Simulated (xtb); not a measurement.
xtb input (GFN2-xTB):

```bash
xtb mol.xyz --gfn 2 --sp --chrg 0 --uhf 0
```
mol.xyz:
```
2

F     -0.00000000    -0.00000000    -0.69824324
F      0.00000000     0.00000000     0.69824324
```

Output:

```
-----------------------------------------------------------
     |                   =====================                   |
     |                           x T B                           |
     |                   =====================                   |
     |                         S. Grimme                         |
     |          Mulliken Center for Theoretical Chemistry        |
     |                    University of Bonn                     |
      -----------------------------------------------------------

   xtb is free software: you can redistribute it and/or modify it under
   the terms of the GNU Lesser General Public License as published by
   the Free Software Foundation, either version 3 of the License, or
   (at your option) any later version.

   xtb is distributed in the hope that it will be useful,
   but WITHOUT ANY WARRANTY; without even the implied warranty of
   MERCHANTABILITY or FITNESS FOR A PARTICULAR PURPOSE.  See the
   GNU Lesser General Public License for more details.

   Cite this work as:
   * C. Bannwarth, E. Caldeweyher, S. Ehlert, A. Hansen, P. Pracht,
     J. Seibert, S. Spicher, S. Grimme, WIREs Comput. Mol. Sci., 2020, 11,
     e01493. DOI: 10.1002/wcms.1493

   for GFN2-xTB:
   * C. Bannwarth, S. Ehlert and S. Grimme., J. Chem. Theory Comput., 2019,
     15, 1652-1671. DOI: 10.1021/acs.jctc.8b01176
   for GFN1-xTB:
   * S. Grimme, C. Bannwarth, P. Shushkov, J. Chem. Theory Comput., 2017,
     13, 1989-2009. DOI: 10.1021/acs.jctc.7b00118
   for GFN0-xTB:
   * P. Pracht, E. Caldeweyher, S. Ehlert, S. Grimme, ChemRxiv, 2019, preprint.
     DOI: 10.26434/chemrxiv.8326202.v1
   for GFN-FF:
   * S. Spicher and S. Grimme, Angew. Chem. Int. Ed., 2020, 59, 15665-15673.
     DOI: 10.1002/anie.202004239

   for ALPB and GBSA implicit solvation:
   * S. Ehlert, M. Stahn, S. Spicher, S. Grimme, J. Chem. Theory Comput.,
     2021, 17, 4250-4261. DOI: 10.1021/acs.jctc.1c00471

   for ddCOSMO and CPCM-X implicit solvation:
   * M. Stahn, S. Ehlert, S. Grimme, J. Phys. Chem. A,
     2023, XX, XXXX-XXXX. DOI: 10.1021/acs.jpca.3c04382

   for DFT-D4:
   * E. Caldeweyher, C. Bannwarth and S. Grimme, J. Chem. Phys., 2017,
     147, 034112. DOI: 10.1063/1.4993215
   * E. Caldeweyher, S. Ehlert, A. Hansen, H. Neugebauer, S. Spicher,
     C. Bannwarth and S. Grimme, J. Chem. Phys., 2019, 150, 154122.
     DOI: 10.1063/1.5090222
   * E. Caldeweyher, J.-M. Mewes, S. Ehlert and S. Grimme, Phys. Chem. Chem. Phys.
     2020, 22, 8499-8512. DOI: 10.1039/D0CP00502A

   for sTDA-xTB:
   * S. Grimme and C. Bannwarth, J. Chem. Phys., 2016, 145, 054103.
     DOI: 10.1063/1.4959605

   in the mass-spec context:
   * V. Asgeirsson, C. Bauer and S. Grimme, Chem. Sci., 2017, 8, 4879.
     DOI: 10.1039/c7sc00601b
   * J. Koopman and S. Grimme, ACS Omega 2019, 4, 12, 15120-15133.
     DOI: 10.1021/acsomega.9b02011

   for metadynamics refer to:
   * S. Grimme, J. Chem. Theory Comput., 2019, 155, 2847-2862
     DOI: 10.1021/acs.jctc.9b00143

   for SPH calculations refer to:
   * S. Spicher and S. Grimme, J. Chem. Theory Comput., 2021, 17, 1701-1714
     DOI: 10.1021/acs.jctc.0c01306

   for ONIOM refer to:
   * C. Plett, A. Katbashev, S. Ehlert, S. Grimme, M. Bursch,
     Phys. Chem. Chem. Phys., 2023, 25, 17860-17868. DOI: 10.1039/D3CP02178E

   for DIPRO refer to:
   * J. Kohn, N. Gildemeister, S. Grimme, D. Fazzi, A. Hansen,
     J. Chem. Phys., 2023, just accepted.

   for PTB refer to:
   * S. Grimme, M. Mueller, A. Hansen, J. Chem. Phys., 2023, 158, 124111.
     DOI: 10.1063/5.0137838

   with help from (in alphabetical order)
   P. Atkinson, C. Bannwarth, F. Bohle, G. Brandenburg, E. Caldeweyher
   M. Checinski, S. Dohm, S. Ehlert, S. Ehrlich, I. Gerasimov, C. Hölzer
   A. Katbashev, J. Kohn, J. Koopman, C. Lavigne, S. Lehtola, F. März, M. Müller,
   F. Musil, H. Neugebauer, J. Pisarek, C. Plett, P. Pracht, F. Pultar,
   J. Seibert, P. Shushkov, S. Spicher, M. Stahn, M. Steiner, T. Strunk,
   J. Stückrath, T. Rose, and J. Unsleber

   ID    Z sym.   atoms
    1    9 F      1, 2

           -------------------------------------------------
          |                Calculation Setup                |
           -------------------------------------------------

           -------------------------------------------------
          |                 G F N 2 - x T B                 |
           -------------------------------------------------

        Reference                      10.1021/acs.jctc.8b01176
      * Hamiltonian:
        H0-scaling (s, p, d)           1.850000    2.230000    2.230000
        zeta-weighting                 0.500000
      * Dispersion:
        s8                             2.700000
        a1                             0.520000
        a2                             5.000000
        s9                             5.000000
      * Repulsion:
        kExp                           1.500000    1.000000
        rExp                           1.000000
      * Coulomb:
        alpha                          2.000000
        third order                    shell-resolved
        anisotropic                    true
        a3                             3.000000
        a5                             4.000000
        cn-shift                       1.200000
        cn-exp                         4.000000
        max-rad                        5.000000

          ...................................................
          :                      SETUP                      :
          :.................................................:
          :  # basis functions                   8          :
          :  # atomic orbitals                   8          :
          :  # shells                            4          :
          :  # electrons                        14          :
          :  max. iterations                   250          :
          :  Hamiltonian                  GFN2-xTB          :
          :  restarted?                      false          :
          :  GBSA solvation                  false          :
          :  PC potential                    false          :
          :  electronic temp.          300.0000000     K    :
          :  accuracy                    1.0000000          :
          :  -> integral cutoff          0.2500000E+02      :
          :  -> integral neglect         0.1000000E-07      :
          :  -> SCF convergence          0.1000000E-05 Eh   :
          :  -> wf. convergence          0.1000000E-03 e    :
          :  Broyden damping             0.4000000          :
          :  net charge                          0          :
          :  unpaired electrons                  0          :
          ...................................................

 iter      E             dE          RMSdq      gap      omega  full diag
   1     -9.3195153 -0.931952E+01  0.572E+00    4.68       0.0  T
   2     -9.3197624 -0.247117E-03  0.336E+00    4.70       1.0  T
   3     -9.3199189 -0.156458E-03  0.203E-01    4.72       1.0  T
   4     -9.3199209 -0.196599E-05  0.255E-02    4.72       2.8  T
   5     -9.3199209 -0.221480E-07  0.133E-04    4.72     530.9  T
   6     -9.3199209 -0.101963E-11  0.460E-05    4.72    1538.4  T

   *** convergence criteria satisfied after 6 iterations ***

         #    Occupation            Energy/Eh            Energy/eV
      -------------------------------------------------------------
         1        2.0000           -0.9057719             -24.6473
         2        2.0000           -0.8396433             -22.8479
         3        2.0000           -0.6374375             -17.3456
         4        2.0000           -0.6100982             -16.6016
         5        2.0000           -0.6100982             -16.6016
         6        2.0000           -0.5528934             -15.0450
         7        2.0000           -0.5528934             -15.0450 (HOMO)
         8                         -0.3795157             -10.3271 (LUMO)
      -------------------------------------------------------------
                  HL-Gap            0.1733777 Eh            4.7178 eV
             Fermi-level           -0.4662045 Eh          -12.6861 eV

 SCC (total)                   0 d,  0 h,  0 min,  0.002 sec
 SCC setup                      ...        0 min,  0.000 sec (  4.827%)
 Dispersion                     ...        0 min,  0.000 sec (  1.647%)
 classical contributions        ...        0 min,  0.000 sec (  0.789%)
 integral evaluation            ...        0 min,  0.001 sec ( 33.690%)
 iterations                     ...        0 min,  0.001 sec ( 42.587%)
 molecular gradient             ...        0 min,  0.000 sec ( 10.443%)
 printout                       ...        0 min,  0.000 sec (  5.372%)

         :::::::::::::::::::::::::::::::::::::::::::::::::::::
         ::                     SUMMARY                     ::
         :::::::::::::::::::::::::::::::::::::::::::::::::::::
         :: total energy              -9.319341147887 Eh    ::
         :: gradient norm              0.003244639911 Eh/a0 ::
         :: HOMO-LUMO gap              4.717847347527 eV    ::
         ::.................................................::
         :: SCC energy                -9.319920873438 Eh    ::
         :: -> isotropic ES            0.000026606645 Eh    ::
         :: -> anisotropic ES          0.001192368158 Eh    ::
         :: -> anisotropic XC         -0.010649100172 Eh    ::
         :: -> dispersion             -0.000132971064 Eh    ::
         :: repulsion energy           0.000579725551 Eh    ::
         :: add. restraining           0.000000000000 Eh    ::
         :: total charge              -0.000000000000 e     ::
         :::::::::::::::::::::::::::::::::::::::::::::::::::::

           -------------------------------------------------
          |                Property Printout                |
           -------------------------------------------------

    * Orbital Energies and Occupations

         #    Occupation            Energy/Eh            Energy/eV
      -------------------------------------------------------------
         1        2.0000           -0.9057719             -24.6473
         2        2.0000           -0.8396433             -22.8479
         3        2.0000           -0.6374375             -17.3456
         4        2.0000           -0.6100982             -16.6016
         5        2.0000           -0.6100982             -16.6016
         6        2.0000           -0.5528934             -15.0450
         7        2.0000           -0.5528934             -15.0450 (HOMO)
         8                         -0.3795157             -10.3271 (LUMO)
      -------------------------------------------------------------
                  HL-Gap            0.1733777 Eh            4.7178 eV
             Fermi-level           -0.4662045 Eh          -12.6861 eV

     #   Z          covCN         q      C6AA      α(0)
     1   9 F        0.954     0.000     9.355     3.614
     2   9 F        0.954    -0.000     9.355     3.614

 Mol. C6AA /au·bohr⁶  :         37.421981
 Mol. C8AA /au·bohr⁸  :        640.336868
 Mol. α(0) /au        :          7.228080

Wiberg/Mayer (AO) data.
largest (>0.10) Wiberg bond orders for each atom

 ---------------------------------------------------------------------------
     #   Z sym  total        # sym  WBO       # sym  WBO       # sym  WBO
 ---------------------------------------------------------------------------
     1   9 F    1.000 --     2 F    1.000
     2   9 F    1.000 --     1 F    1.000
 ---------------------------------------------------------------------------

Topologies differ in total number of bonds
Writing topology from bond orders to xtbtopo.mol

molecular dipole:
                 x           y           z       tot (Debye)
 q only:        0.000       0.000      -0.000
   full:        0.000      -0.000      -0.000       0.000
Note: The following floating-point exceptions are signalling: IEEE_DENORMAL
normal termination of xtb
molecular quadrupole (traceless):
                xx          xy          yy          xz          yz          zz
 q only:        0.000       0.000       0.000       0.000       0.000      -0.000
  q+dip:        0.630       0.000       0.630       0.000      -0.000      -1.260
   full:        0.237       0.000       0.237       0.000      -0.000      -0.474

           -------------------------------------------------
          | TOTAL ENERGY               -9.319341147887 Eh   |
          | GRADIENT NORM               0.003244639911 Eh/α |
          | HOMO-LUMO GAP               4.717847347527 eV   |
           -------------------------------------------------

------------------------------------------------------------------------
------------------------------------------------------------------------
 total:
 SCF:
```
